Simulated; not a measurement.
# NH3Cl (doublet): B3LYP, r2SCAN0, wB97M-V over a scan of the distance N1–H4 along a hydrogen transfer, cc-pVDZ, part 2 of 3

Gaussian basis; cc-pVDZ, all electrons in the functionals. The steps go on from the part before.

**15. r2SCAN0, 1.290 Å**

The input, in.yaml:

```yaml
crystal:
  periodic: [false, false, false]
  atoms:
    - {symbol: N, position_ang: [-2.045957, -0.010862, -0.016905]}
    - {symbol: H, position_ang: [-2.343237, 0.956972, -0.016905]}
    - {symbol: H, position_ang: [-2.343236, -0.413161, 0.863355]}
    - {symbol: H, position_ang: [-0.755957, -0.010861, -0.016905]}
    - {symbol: Cl, position_ang: [0.963043, -0.010861, -0.016905]}
basis:
  gaussian: {orbitals: cc-pVDZ}
magnetization: {spin_polarized: true, initial_magnetization: 1}
hamiltonian: {xc: {name: r2SCAN0}}
```

On the command line:

```sh
$ dft run in.yaml --threads 1 --pin off --events-out ev --progress --plain --max-ram 2393MiB
```

The log of the run, cut to the lines that bear on the results:

```text
Functional definition: r2SCAN0
  name "r2SCAN0"
  cite "Bursch, Neugebauer, Ehlert & Grimme, J. Chem. Phys. 156, 134105 (2022) doi:10.1063/5.0086040"
  cite "Furness, Kaplan, Ning, Perdew & Sun, J. Phys. Chem. Lett. 11, 8208 (2020) doi:10.1021/acs.jpclett.0c02405"
  cite "Furness, Kaplan, Ning, Perdew & Sun, J. Phys. Chem. Lett. 11, 9248 (2020) doi:10.1021/acs.jpclett.0c03077"
  parent r2scan
[...]
462 factors; integrals over basis functions are off by at most 1.2e-3 eV
[...]
mean field -14057.77748535 eV, -516.6137938826 hartree, gradient 4.2e-5 eV, S^2 0.767098; 3 other end points of the search recorded, 0 dependent functions left out
reference -14057.77749067 eV, -516.6137940784 hartree; 14, 13 occupied and 33, 34 virtual orbitals, 462 factors
Total energy: -14057.77749067 eV, -516.6137940784 hartree
```

Run time: 1.8 s. Hardware: 1 thread of Intel Xeon 6975P-C, shared host.

From the report: ⟨S²⟩ of the determinant 0.767 (pure doublet: 0.75).

From 1.012 Å: +7.1 kcal/mol.

**16. r2SCAN0, 1.382 Å**

The input, in.yaml:

```yaml
crystal:
  periodic: [false, false, false]
  atoms:
    - {symbol: N, position_ang: [-2.047724, -0.010862, -0.016905]}
    - {symbol: H, position_ang: [-2.345004, 0.956972, -0.016905]}
    - {symbol: H, position_ang: [-2.345003, -0.413161, 0.863355]}
    - {symbol: H, position_ang: [-0.665724, -0.010861, -0.016905]}
    - {symbol: Cl, position_ang: [0.961276, -0.010861, -0.016905]}
basis:
  gaussian: {orbitals: cc-pVDZ}
magnetization: {spin_polarized: true, initial_magnetization: 1}
hamiltonian: {xc: {name: r2SCAN0}}
```

Launched as before.

The log of the run, cut to the lines that bear on the results:

```text
Functional definition: r2SCAN0
  name "r2SCAN0"
  cite "Bursch, Neugebauer, Ehlert & Grimme, J. Chem. Phys. 156, 134105 (2022) doi:10.1063/5.0086040"
  cite "Furness, Kaplan, Ning, Perdew & Sun, J. Phys. Chem. Lett. 11, 8208 (2020) doi:10.1021/acs.jpclett.0c02405"
  cite "Furness, Kaplan, Ning, Perdew & Sun, J. Phys. Chem. Lett. 11, 9248 (2020) doi:10.1021/acs.jpclett.0c03077"
  parent r2scan
[...]
464 factors; integrals over basis functions are off by at most 1.1e-3 eV
[...]
mean field -14057.76534543 eV, -516.6133477491 hartree, gradient 6.9e-5 eV, S^2 0.762735; 0 other end points of the search recorded, 0 dependent functions left out
reference -14057.76535076 eV, -516.6133479449 hartree; 14, 13 occupied and 33, 34 virtual orbitals, 464 factors
Total energy: -14057.76535076 eV, -516.6133479449 hartree
```

It took 1.6 s on 1 thread of Intel Xeon 6975P-C, shared host.

From the report: ⟨S²⟩ of the determinant 0.763 (pure doublet: 0.75).

From 1.012 Å: +7.3 kcal/mol.

**17. r2SCAN0, 1.474 Å**

The input, in.yaml:

```yaml
crystal:
  periodic: [false, false, false]
  atoms:
    - {symbol: N, position_ang: [-2.049491, -0.010862, -0.016905]}
    - {symbol: H, position_ang: [-2.346771, 0.956972, -0.016905]}
    - {symbol: H, position_ang: [-2.346770, -0.413161, 0.863355]}
    - {symbol: H, position_ang: [-0.575491, -0.010861, -0.016905]}
    - {symbol: Cl, position_ang: [0.959509, -0.010861, -0.016905]}
basis:
  gaussian: {orbitals: cc-pVDZ}
magnetization: {spin_polarized: true, initial_magnetization: 1}
hamiltonian: {xc: {name: r2SCAN0}}
```

The command is unchanged.

The log of the run, cut to the lines that bear on the results:

```text
Functional definition: r2SCAN0
  name "r2SCAN0"
  cite "Bursch, Neugebauer, Ehlert & Grimme, J. Chem. Phys. 156, 134105 (2022) doi:10.1063/5.0086040"
  cite "Furness, Kaplan, Ning, Perdew & Sun, J. Phys. Chem. Lett. 11, 8208 (2020) doi:10.1021/acs.jpclett.0c02405"
  cite "Furness, Kaplan, Ning, Perdew & Sun, J. Phys. Chem. Lett. 11, 9248 (2020) doi:10.1021/acs.jpclett.0c03077"
  parent r2scan
[...]
463 factors; integrals over basis functions are off by at most 1.4e-3 eV
[...]
mean field -14057.84716099 eV, -516.6163544155 hartree, gradient 4.9e-5 eV, S^2 0.758390; 0 other end points of the search recorded, 0 dependent functions left out
reference -14057.84716633 eV, -516.6163546114 hartree; 14, 13 occupied and 33, 34 virtual orbitals, 463 factors
Total energy: -14057.84716633 eV, -516.6163546114 hartree
```

It took 1.6 s on 1 thread of Intel Xeon 6975P-C, shared host.

From the report: ⟨S²⟩ of the determinant 0.758 (pure doublet: 0.75).

From 1.012 Å: +5.4 kcal/mol.

**18. r2SCAN0, 1.567 Å**

The input, in.yaml:

```yaml
crystal:
  periodic: [false, false, false]
  atoms:
    - {symbol: N, position_ang: [-2.051277, -0.010862, -0.016905]}
    - {symbol: H, position_ang: [-2.348557, 0.956972, -0.016905]}
    - {symbol: H, position_ang: [-2.348556, -0.413161, 0.863355]}
    - {symbol: H, position_ang: [-0.484277, -0.010861, -0.016905]}
    - {symbol: Cl, position_ang: [0.957723, -0.010861, -0.016905]}
basis:
  gaussian: {orbitals: cc-pVDZ}
magnetization: {spin_polarized: true, initial_magnetization: 1}
hamiltonian: {xc: {name: r2SCAN0}}
```

Launched as before.

The log of the run, cut to the lines that bear on the results:

```text
Functional definition: r2SCAN0
  name "r2SCAN0"
  cite "Bursch, Neugebauer, Ehlert & Grimme, J. Chem. Phys. 156, 134105 (2022) doi:10.1063/5.0086040"
  cite "Furness, Kaplan, Ning, Perdew & Sun, J. Phys. Chem. Lett. 11, 8208 (2020) doi:10.1021/acs.jpclett.0c02405"
  cite "Furness, Kaplan, Ning, Perdew & Sun, J. Phys. Chem. Lett. 11, 9248 (2020) doi:10.1021/acs.jpclett.0c03077"
  parent r2scan
[...]
464 factors; integrals over basis functions are off by at most 1.2e-3 eV
[...]
mean field -14057.96794352 eV, -516.6207930914 hartree, gradient 3.5e-5 eV, S^2 0.755996; 0 other end points of the search recorded, 0 dependent functions left out
reference -14057.96794885 eV, -516.6207932872 hartree; 14, 13 occupied and 33, 34 virtual orbitals, 464 factors
Total energy: -14057.96794885 eV, -516.6207932872 hartree
```

Run time: 1.5 s. Hardware: 1 thread of Intel Xeon 6975P-C, shared host.

From the report: ⟨S²⟩ of the determinant 0.756 (pure doublet: 0.75).

From 1.012 Å: +2.7 kcal/mol.

**19. r2SCAN0, 1.659 Å**

The input, in.yaml:

```yaml
crystal:
  periodic: [false, false, false]
  atoms:
    - {symbol: N, position_ang: [-2.053044, -0.010862, -0.016905]}
    - {symbol: H, position_ang: [-2.350324, 0.956972, -0.016905]}
    - {symbol: H, position_ang: [-2.350323, -0.413161, 0.863355]}
    - {symbol: H, position_ang: [-0.394044, -0.010861, -0.016905]}
    - {symbol: Cl, position_ang: [0.955956, -0.010861, -0.016905]}
basis:
  gaussian: {orbitals: cc-pVDZ}
magnetization: {spin_polarized: true, initial_magnetization: 1}
hamiltonian: {xc: {name: r2SCAN0}}
```

Same command.

The log of the run, cut to the lines that bear on the results:

```text
Functional definition: r2SCAN0
  name "r2SCAN0"
  cite "Bursch, Neugebauer, Ehlert & Grimme, J. Chem. Phys. 156, 134105 (2022) doi:10.1063/5.0086040"
  cite "Furness, Kaplan, Ning, Perdew & Sun, J. Phys. Chem. Lett. 11, 8208 (2020) doi:10.1021/acs.jpclett.0c02405"
  cite "Furness, Kaplan, Ning, Perdew & Sun, J. Phys. Chem. Lett. 11, 9248 (2020) doi:10.1021/acs.jpclett.0c03077"
  parent r2scan
[...]
464 factors; integrals over basis functions are off by at most 1.6e-3 eV
[...]
mean field -14058.04792179 eV, -516.6237322386 hartree, gradient 5.3e-5 eV, S^2 0.754950; 0 other end points of the search recorded, 0 dependent functions left out
reference -14058.04792711 eV, -516.6237324341 hartree; 14, 13 occupied and 33, 34 virtual orbitals, 464 factors
Total energy: -14058.04792711 eV, -516.6237324341 hartree
```

Run time: 1.5 s. Hardware: 1 thread of Intel Xeon 6975P-C, shared host.

From the report: ⟨S²⟩ of the determinant 0.755 (pure doublet: 0.75).

From 1.012 Å: +0.8 kcal/mol.

**20. wB97M-V, 0.942 Å**

The input, in.yaml:

```yaml
crystal:
  periodic: [false, false, false]
  atoms:
    - {symbol: N, position_ang: [-2.039274, -0.010862, -0.016905]}
    - {symbol: H, position_ang: [-2.336554, 0.956972, -0.016905]}
    - {symbol: H, position_ang: [-2.336553, -0.413161, 0.863355]}
    - {symbol: H, position_ang: [-1.097274, -0.010861, -0.016905]}
    - {symbol: Cl, position_ang: [0.969726, -0.010861, -0.016905]}
basis:
  gaussian: {orbitals: cc-pVDZ}
magnetization: {spin_polarized: true, initial_magnetization: 1}
hamiltonian: {xc: {name: wB97M-V}}
output: {orbitals: {seedname: orbitals}}
```

Launched as before.

The log of the run, cut to the lines that bear on the results:

```text
Functional definition: wB97M-V
  name "wB97M-V"
  cite "Mardirossian & Head-Gordon, J. Chem. Phys. 144, 214110 (2016) doi:10.1063/1.4952647"
  cite "Becke, J. Chem. Phys. 107, 8554 (1997) doi:10.1063/1.475007"
  cite "Vydrov & Van Voorhis, J. Chem. Phys. 133, 244103 (2010) doi:10.1063/1.3521275"
  # Of w^i u^j: cxij and so on, Table III.
[...]
  gx(w, u) = 1 - cx + cx01*u + cx10*w
[...]
458 factors; integrals over basis functions are off by at most 1.1e-3 eV
129 factors; integrals over basis functions are off by at most 3.3e-5 eV
[...]
mean field -14058.19472975 eV, -516.6291273316 hartree, gradient 3.7e-6 eV, S^2 0.752995; 5 other end points of the search recorded, 0 dependent functions left out
reference -14058.19475682 eV, -516.6291283264 hartree; 14, 13 occupied and 33, 34 virtual orbitals, 458 factors
Total energy: -14058.19475682 eV, -516.6291283264 hartree
```

It took 6.5 s on 1 thread of Intel Xeon 6975P-C, shared host.

From the report: ⟨S²⟩ of the determinant 0.753 (pure doublet: 0.75).

**21. wB97M-V, 1.012 Å**

The input, in.yaml:

```yaml
crystal:
  periodic: [false, false, false]
  atoms:
    - {symbol: N, position_ang: [-2.040627, -0.010862, -0.016905]}
    - {symbol: H, position_ang: [-2.337907, 0.956972, -0.016905]}
    - {symbol: H, position_ang: [-2.337906, -0.413161, 0.863355]}
    - {symbol: H, position_ang: [-1.028167, -0.010861, -0.016905]}
    - {symbol: Cl, position_ang: [0.968373, -0.010861, -0.016905]}
basis:
  gaussian: {orbitals: cc-pVDZ}
magnetization: {spin_polarized: true, initial_magnetization: 1}
hamiltonian: {xc: {name: wB97M-V}}
output: {orbitals: {seedname: orbitals}}
```

Launched as before.

The log of the run, cut to the lines that bear on the results:

```text
Functional definition: wB97M-V
  name "wB97M-V"
  cite "Mardirossian & Head-Gordon, J. Chem. Phys. 144, 214110 (2016) doi:10.1063/1.4952647"
  cite "Becke, J. Chem. Phys. 107, 8554 (1997) doi:10.1063/1.475007"
  cite "Vydrov & Van Voorhis, J. Chem. Phys. 133, 244103 (2010) doi:10.1063/1.3521275"
  # Of w^i u^j: cxij and so on, Table III.
[...]
  gx(w, u) = 1 - cx + cx01*u + cx10*w
[...]
458 factors; integrals over basis functions are off by at most 1.4e-3 eV
129 factors; integrals over basis functions are off by at most 3.3e-5 eV
[...]
mean field -14058.37517043 eV, -516.6357584044 hartree, gradient 5.7e-6 eV, S^2 0.754349; 3 other end points of the search recorded, 0 dependent functions left out
reference -14058.37519745 eV, -516.6357593973 hartree; 14, 13 occupied and 33, 34 virtual orbitals, 458 factors
Total energy: -14058.37519745 eV, -516.6357593973 hartree
```

Wall time 6.5 s (1 thread of Intel Xeon 6975P-C, shared host).

From the report: ⟨S²⟩ of the determinant 0.754 (pure doublet: 0.75).

**22. wB97M-V, 1.105 Å**

The input, in.yaml:

```yaml
crystal:
  periodic: [false, false, false]
  atoms:
    - {symbol: N, position_ang: [-2.042404, -0.010862, -0.016905]}
    - {symbol: H, position_ang: [-2.339684, 0.956972, -0.016905]}
    - {symbol: H, position_ang: [-2.339683, -0.413161, 0.863355]}
    - {symbol: H, position_ang: [-0.937404, -0.010861, -0.016905]}
    - {symbol: Cl, position_ang: [0.966596, -0.010861, -0.016905]}
basis:
  gaussian: {orbitals: cc-pVDZ}
magnetization: {spin_polarized: true, initial_magnetization: 1}
hamiltonian: {xc: {name: wB97M-V}}
output: {orbitals: {seedname: orbitals}}
```

Same command.

The log of the run, cut to the lines that bear on the results:

```text
Functional definition: wB97M-V
  name "wB97M-V"
  cite "Mardirossian & Head-Gordon, J. Chem. Phys. 144, 214110 (2016) doi:10.1063/1.4952647"
  cite "Becke, J. Chem. Phys. 107, 8554 (1997) doi:10.1063/1.475007"
  cite "Vydrov & Van Voorhis, J. Chem. Phys. 133, 244103 (2010) doi:10.1063/1.3521275"
  # Of w^i u^j: cxij and so on, Table III.
[...]
  gx(w, u) = 1 - cx + cx01*u + cx10*w
[...]
459 factors; integrals over basis functions are off by at most 1.6e-3 eV
129 factors; integrals over basis functions are off by at most 3.2e-5 eV
[...]
mean field -14058.31728103 eV, -516.6336310083 hartree, gradient 5.0e-6 eV, S^2 0.757610; 3 other end points of the search recorded, 0 dependent functions left out
reference -14058.31730797 eV, -516.6336319980 hartree; 14, 13 occupied and 33, 34 virtual orbitals, 459 factors
Total energy: -14058.31730797 eV, -516.6336319980 hartree
```

Run time: 5.5 s. Hardware: 1 thread of Intel Xeon 6975P-C, shared host.

From the report: ⟨S²⟩ of the determinant 0.758 (pure doublet: 0.75).

From 1.012 Å: +1.3 kcal/mol.

**23. wB97M-V, 1.197 Å**

The input, in.yaml:

```yaml
crystal:
  periodic: [false, false, false]
  atoms:
    - {symbol: N, position_ang: [-2.044171, -0.010862, -0.016905]}
    - {symbol: H, position_ang: [-2.341451, 0.956972, -0.016905]}
    - {symbol: H, position_ang: [-2.341450, -0.413161, 0.863355]}
    - {symbol: H, position_ang: [-0.847171, -0.010861, -0.016905]}
    - {symbol: Cl, position_ang: [0.964829, -0.010861, -0.016905]}
basis:
  gaussian: {orbitals: cc-pVDZ}
magnetization: {spin_polarized: true, initial_magnetization: 1}
hamiltonian: {xc: {name: wB97M-V}}
output: {orbitals: {seedname: orbitals}}
```

The command is unchanged.

The log of the run, cut to the lines that bear on the results:

```text
Functional definition: wB97M-V
  name "wB97M-V"
  cite "Mardirossian & Head-Gordon, J. Chem. Phys. 144, 214110 (2016) doi:10.1063/1.4952647"
  cite "Becke, J. Chem. Phys. 107, 8554 (1997) doi:10.1063/1.475007"
  cite "Vydrov & Van Voorhis, J. Chem. Phys. 133, 244103 (2010) doi:10.1063/1.3521275"
  # Of w^i u^j: cxij and so on, Table III.
[...]
  gx(w, u) = 1 - cx + cx01*u + cx10*w
[...]
462 factors; integrals over basis functions are off by at most 1.1e-3 eV
129 factors; integrals over basis functions are off by at most 3.2e-5 eV
[...]
mean field -14058.13194103 eV, -516.6268198888 hartree, gradient 1.1e-5 eV, S^2 0.762060; 3 other end points of the search recorded, 0 dependent functions left out
reference -14058.13196786 eV, -516.6268208749 hartree; 14, 13 occupied and 33, 34 virtual orbitals, 462 factors
Total energy: -14058.13196786 eV, -516.6268208749 hartree
```

Wall time 4.3 s (1 thread of Intel Xeon 6975P-C, shared host).

From the report: ⟨S²⟩ of the determinant 0.762 (pure doublet: 0.75).

From 1.012 Å: +5.6 kcal/mol.

**24. wB97M-V, 1.290 Å**

The input, in.yaml:

```yaml
crystal:
  periodic: [false, false, false]
  atoms:
    - {symbol: N, position_ang: [-2.045957, -0.010862, -0.016905]}
    - {symbol: H, position_ang: [-2.343237, 0.956972, -0.016905]}
    - {symbol: H, position_ang: [-2.343236, -0.413161, 0.863355]}
    - {symbol: H, position_ang: [-0.755957, -0.010861, -0.016905]}
    - {symbol: Cl, position_ang: [0.963043, -0.010861, -0.016905]}
basis:
  gaussian: {orbitals: cc-pVDZ}
magnetization: {spin_polarized: true, initial_magnetization: 1}
hamiltonian: {xc: {name: wB97M-V}}
output: {forces: true, orbitals: {seedname: orbitals}}
```

Launched as before.

The log of the run:

```text
Functional definition: wB97M-V
  name "wB97M-V"
  cite "Mardirossian & Head-Gordon, J. Chem. Phys. 144, 214110 (2016) doi:10.1063/1.4952647"
  cite "Becke, J. Chem. Phys. 107, 8554 (1997) doi:10.1063/1.475007"
  cite "Vydrov & Van Voorhis, J. Chem. Phys. 133, 244103 (2010) doi:10.1063/1.3521275"
  # Of w^i u^j: cxij and so on, Table III.
  parameter omega = 0.3/bohr
  parameter cx = 0.15
  parameter cx01 = 1.007
  parameter cx10 = 0.259
  parameter css00 = 0.443
  parameter css04 = -1.437
  parameter css10 = -4.535
  parameter css20 = -3.390
  parameter css43 = 4.278
  parameter cos00 = 1.000
  parameter cos10 = 1.358
  parameter cos20 = 2.924
  parameter cos21 = -8.812
  parameter cos60 = -1.390
  parameter cos61 = 9.142
  parameter b = 6.0
  parameter c = 0.01
  gx(w, u) = 1 - cx + cx01*u + cx10*w
  gss(w, u) = css00 + css04*u^4 + css10*w + css20*w^2 + css43*w^4*u^3
  gos(w, u) = cos00 + cos10*w + (cos20 + cos21*u)*w^2 + (cos60 + cos61*u)*w^6
  exchange = spin_sum(e_x_unif_sr(omega)*gx(b97_w, b97_u_x)) + cx*exact_x_sr(omega) + exact_x_lr(omega)
  correlation = spin_sum(e_c_pw_mod_same_spin*gss(b97_w, b97_u_same))
      + integral(e_c_pw_mod_opposite_spin*gos(b97_w_opposite, b97_u_opposite)) + vv10(b, c)
462 factors; integrals over basis functions are off by at most 1.2e-3 eV
129 factors; integrals over basis functions are off by at most 3.1e-5 eV
mean field evaluation 1: about -14056.5804 eV, gradient 1.7e1 eV
mean field evaluation 2: about -14057.0060 eV, gradient 1.5e1 eV
mean field evaluation 4: about -14057.9238 eV, gradient 6.4e-1 eV
mean field evaluation 8: about -14057.9808 eV, gradient 9.5e-2 eV
mean field evaluation 16: about -14057.9825 eV, gradient 2.7e-3 eV
mean field evaluation 32: about -14057.7723 eV, gradient 1.3e0 eV
mean field -14057.98248829 eV, -516.6213276020 hartree, gradient 2.8e-5 eV, S^2 0.763632; 3 other end points of the search recorded, 0 dependent functions left out
the calculation of the forces begins
reference -14057.98251504 eV, -516.6213285850 hartree; 14, 13 occupied and 33, 34 virtual orbitals, 462 factors
Total energy: -14057.98251504 eV, -516.6213285850 hartree
Atom 0 at    -2.045957    -0.010862    -0.016905 Å, force     2.722968    -0.363228    -0.565370 eV/Å
Atom 1 at    -2.343237     0.956972    -0.016905 Å, force    -0.205414     0.676393     0.118961 eV/Å
Atom 2 at    -2.343236    -0.413161     0.863355 Å, force    -0.205414    -0.172959     0.664638 eV/Å
Atom 3 at    -0.755957    -0.010861    -0.016905 Å, force    -0.976365    -0.264908    -0.412331 eV/Å
Atom 4 at     0.963043    -0.010861    -0.016905 Å, force    -1.335774     0.124702     0.194101 eV/Å
Dipole moment:    -0.801039     0.163959     0.255204 e Å
```

It took 4.3 s on 1 thread of Intel Xeon 6975P-C, shared host.

From the report: ⟨S²⟩ of the determinant 0.764 (pure doublet: 0.75).

From 1.012 Å: +9.1 kcal/mol.

**25. wB97M-V, 1.382 Å**

The input, in.yaml:

```yaml
crystal:
  periodic: [false, false, false]
  atoms:
    - {symbol: N, position_ang: [-2.047724, -0.010862, -0.016905]}
    - {symbol: H, position_ang: [-2.345004, 0.956972, -0.016905]}
    - {symbol: H, position_ang: [-2.345003, -0.413161, 0.863355]}
    - {symbol: H, position_ang: [-0.665724, -0.010861, -0.016905]}
    - {symbol: Cl, position_ang: [0.961276, -0.010861, -0.016905]}
basis:
  gaussian: {orbitals: cc-pVDZ}
magnetization: {spin_polarized: true, initial_magnetization: 1}
hamiltonian: {xc: {name: wB97M-V}}
output: {orbitals: {seedname: orbitals}}
```

Launched as before.

The log of the run, cut to the lines that bear on the results:

```text
Functional definition: wB97M-V
  name "wB97M-V"
  cite "Mardirossian & Head-Gordon, J. Chem. Phys. 144, 214110 (2016) doi:10.1063/1.4952647"
  cite "Becke, J. Chem. Phys. 107, 8554 (1997) doi:10.1063/1.475007"
  cite "Vydrov & Van Voorhis, J. Chem. Phys. 133, 244103 (2010) doi:10.1063/1.3521275"
  # Of w^i u^j: cxij and so on, Table III.
[...]
  gx(w, u) = 1 - cx + cx01*u + cx10*w
[...]
464 factors; integrals over basis functions are off by at most 1.1e-3 eV
129 factors; integrals over basis functions are off by at most 2.9e-5 eV
[...]
mean field -14057.96182037 eV, -516.6205680700 hartree, gradient 6.4e-5 eV, S^2 0.759872; 2 other end points of the search recorded, 0 dependent functions left out
reference -14057.96184709 eV, -516.6205690518 hartree; 14, 13 occupied and 33, 34 virtual orbitals, 464 factors
Total energy: -14057.96184709 eV, -516.6205690518 hartree
```

It took 3.3 s on 1 thread of Intel Xeon 6975P-C, shared host.

From the report: ⟨S²⟩ of the determinant 0.760 (pure doublet: 0.75).

From 1.012 Å: +9.5 kcal/mol.

(Continued in part 3 of 3.)
